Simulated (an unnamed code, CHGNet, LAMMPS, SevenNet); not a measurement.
# Ladder of methods for the TO(Γ) frequency of rock-salt CaO

Reference value: 311 cm⁻¹ (measured, temperature not stated, no zero-point or thermal correction; as tabulated in Roshan et al. (2021), arXiv:2110.13857).

Q: What do ionic model lewis1985a, ionic model matsui1994, CHGNet 0.3.0, SevenNet-0, LDA, PBE, r²SCAN give, and how far is each from the reference?

A: 
```tsv
level (code)	value (cm⁻¹)	cell (Å³/atom)	difference (%)
ionic model lewis1985a (rigid ions, LAMMPS)	304	13.90	-2.3
ionic model matsui1994 (rigid ions, LAMMPS)	448	13.49	+44
CHGNet 0.3.0 (CHGNet)	262	14.27	-15.8
SevenNet-0 (SevenNet)	235	14.16	-24
LDA (unnamed code)	291	13.04	-6.4
PBE (unnamed code)	255	14.09	-18.0
r²SCAN (unnamed code)	283	13.78	-9.0
```

Leaving aside ionic model lewis1985a, ionic model matsui1994, which can be fitted to such values or carry a doubt: The best agreement in this table is that of LDA (-6.4 %). SevenNet-0 (-24 %) misses by most. Within 10 %: LDA, r²SCAN. All 5 levels lie below the reference.

The measured value isn't corrected to a static lattice, so vibrations enter the comparison.  Each level is taken at its own relaxed cell. Cutoffs differ between the levels. The unnamed code's density-functional and Hartree–Fock values are scalar-relativistic unless marked +SOC, with PAW data made under PBE.

Empirical potentials (ionic model lewis1985a, ionic model matsui1994) are fitted to chosen data, which need not cover the solid at hand: agreement can be built in, and what lay outside the fit can be far off. Machine-learned potentials (CHGNet 0.3.0, SevenNet-0) are trained on DFT data, which may include these solids.

Differences are worked out from the printed values.

The unnamed code is a first-principles code.
